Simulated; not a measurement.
Data:

Cs:
```cif
data_Cs2
_chemical_formula_sum 'Cs2'
_space_group_name_H-M_alt 'Im-3m'
_space_group_IT_number 229
_space_group_name_Hall '-I 4 2 3'
_cell_length_a 5.75873
_cell_length_b 5.75873
_cell_length_c 5.75873
_cell_angle_alpha 90.000
_cell_angle_beta 90.000
_cell_angle_gamma 90.000
loop_
_atom_site_label
_atom_site_type_symbol
_atom_site_symmetry_multiplicity
_atom_site_Wyckoff_symbol
_atom_site_fract_x
_atom_site_fract_y
_atom_site_fract_z
_atom_site_occupancy
Cs1 Cs 2 a 0.00000 0.00000 0.00000 1
```
(The calculation used a cell of 1 atom; values per cell refer to that cell.)

This is the LDA-relaxed structure.

Q: All from plane-wave PAW LDA, unless another level is named. Estimate the Poisson's ratio.

A: 0.34.

Q: What about the elastic constants (relaxed ions, GPa)?

A: C11 = 2.8, C12 = 2.3, C44 = 1.9.

Q: Next, the vibrational entropy at 300 K?

A: 79.6 J/(K·mol of atoms).

Symmetry was held in the LDA relaxation. The volume lies 13 % below the measured one (static lattice; 0 K; as given in Gábor I. Csonka, John P. Perdew, Adrienn Ruzsinszky et al., Physical Review B (2009), arXiv:0903.4037). As this level gives no gap, shear constants depend on the k-mesh and smearing (Fermi–Dirac, 0.1 eV here). Scalar-relativistic: spin–orbit coupling is off unless named, which matters more the heavier the elements.

Potentials: the earlier of the program's two PAW sets. The files were generated under PBE; for other functionals the program regenerates the frozen cores, and for LDA and PBEsol the local potential too.
